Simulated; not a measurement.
We consider spinel CdIn2S4, described by LDA (plane waves, PAW).

Settings: plane-wave cutoff 520 eV, 6×6×6 k mesh, Fermi–Dirac smearing 0.01 eV, scalar-relativistic PAW data made under PBE.

Equation-of-state points:

```tsv
V (Å³/atom)	E − E_lowest (meV/atom)	P (GPa)
21.265	9.43	3.54
21.708	2.27	1.67
22.151	0.00	0.00
22.594	2.09	-1.49
23.038	8.06	-2.81
```

Problem. Estimate the bulk modulus and its pressure derivative from these points.

Solution. V0 = 22.152 Å³/atom, B0 = 78.7 GPa, B′ = 4.8 (fit to the energies at full precision).

Shape and atoms are relaxed at each volume.

Measured, for comparison: bulk modulus 78 GPa (temperature not stated, not corrected to a static lattice, high-pressure X-ray diffraction (their note d); as tabulated in Krasnenko and Brik (2014), arXiv:1310.3228); equilibrium volume per atom 22.73 Å³/atom (temperature not stated, not corrected to a static lattice; as tabulated in Krasnenko and Brik (2014), arXiv:1310.3228). Computed (rounded) less measured: bulk modulus +0.9 %, equilibrium volume per atom -2.6 %.

Note: the bulk modulus comes from volumes at which shape and atoms were relaxed.

Spin–orbit coupling is not included.

The result took around 15 core-minutes (rough).
